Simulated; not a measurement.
Computed properties of Mg₂Si

Mg₂Si:
```xyz
3
Lattice="0.0000 3.1686 3.1686 3.1686 0.0000 3.1686 3.1686 3.1686 0.0000" Properties=species:S:1:pos:R:3 pbc="T T T"
Si     0.0000     0.0000     0.0000
Mg     1.5843     1.5843     1.5843
Mg     4.7528     4.7528     4.7528
```

Space group Fm-3m (No. 225), fluorite or antifluorite type; conventional cell a = b = c = 6.337 Å, α = β = γ = 90.00°.

Method: DFT-HSE06 with PAW potentials. Geometry: relaxed at this level of theory. Other levels are named where they apply.

Cell and energy:

```yaml
volume_per_atom: 21.21 Å³
density: 2.00 g/cm³
```

Electronic structure:

```yaml
band_gap: 0.56 eV (indirect)
valence_band_maximum: at Γ
conduction_band_minimum: at X (3 equivalent valleys)
smallest_direct_gap_on_the_standard_path: 2.54 eV
```

Mechanics:

```yaml
Bulk modulus (Birch–Murnaghan fit): 58.1 GPa
Pressure derivative B′: 3.9
```

Charges:

```yaml
bader_charges: Si -3.07, Mg +1.53 e
```

Measured values beside these (the calculation is for a static lattice, so differences also hold thermal and zero-point effects unless the basis says static lattice):

```tsv
quantity	measured	HSE06	basis and source
gap (eV)	0.77	0.56	indirect, Γ–X; temperature not stated; as given in Byungki Ryu, Sungjin Park, Eun-Ae Choi et al., Journal of the Korean Physical Society (2019), arXiv:1905.06140
B₀ (GPa)	55.0	58.1	temperature not stated; sources disagree; as given in M. Råsander, M. A. Moram, The Journal of Chemical Physics (2015), arXiv:1505.02379
```

Symmetry was held in the HSE06 relaxation. The hybrid was solved on a coarse mesh, the path and, where they were found, the r²SCAN edge points; its band edges are the extreme levels among these.

Potentials: the later of the program's two PAW sets.
